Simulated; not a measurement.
Question: SiNi₃ (Cu3Au type, Pm-3m) is relaxed with the unnamed program at the r²SCAN level (PAW). What lattice parameters of the conventional cell result?

Answer: a = 3.464 Å.

Question: Is it a metal or does it have a gap at this level?

Answer: No gap at this level.

Measured, for comparison: a (Å) 3.510 [temperature not stated; as given in Metallic Nickel Silicides: Experiments and Theory for NiSi and First Principles Calculations for Other Phases, arXiv:1602.05840] against 3.464. The calculation is for a static lattice.

The cell was relaxed with r²SCAN under the symmetry of its start. The run is not spin-polarised.

Potentials: the later of the program's two PAW sets.
